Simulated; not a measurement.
In the unnamed program at the r²SCAN level (PAW), Si₂Mo in the MoSi2 or CaC2 type structure (I4/mmm) relaxes to a = 3.202 Å, c = 7.819 Å. Against the elements it lies at -0.47 eV/atom, with no fitted shifts.

Electronic character: metallic (no gap). Gap from r²SCAN with spin–orbit coupling: none (metallic).

The bulk modulus is 217 GPa. The highest mode at Γ lies at 441 cm^-1. Bader charges are Mo +0.16, Si -0.08 e.

Measured, for comparison: a (Å) 3.205 [temperature not stated; as given in Orest Pavlosiuk, Przemysław Wojciech Swatek, Jian-Ping Wang et al., Physical review. B. (2022), arXiv:2202.05362] against 3.202; c (Å) 7.845 [temperature not stated; as given in Orest Pavlosiuk, Przemysław Wojciech Swatek, Jian-Ping Wang et al., Physical review. B. (2022), arXiv:2202.05362] against 7.819; ΔH_f (eV/atom) -0.50 [room temperature; 298 K; as given in Amanda Wang, Ryan Kingsbury, Matthew McDermott et al., Scientific Reports (2021), doi:10.1038/s41598-021-94550-5] against -0.47. The calculation is for a static lattice.

The r²SCAN relaxation kept the symmetry of its start; of distortions, only those at the zone centre were tested. The run is not spin-polarised. As this level gives no gap, phonon frequencies hold no LO–TO term and depend on the k-mesh and smearing (Fermi–Dirac, 0.1 eV here). The references are the lowest solids computed at this level, not always the standard phases. Spin–orbit coupling is left out wherever it is not named.

Potentials: the later of the program's two PAW sets.
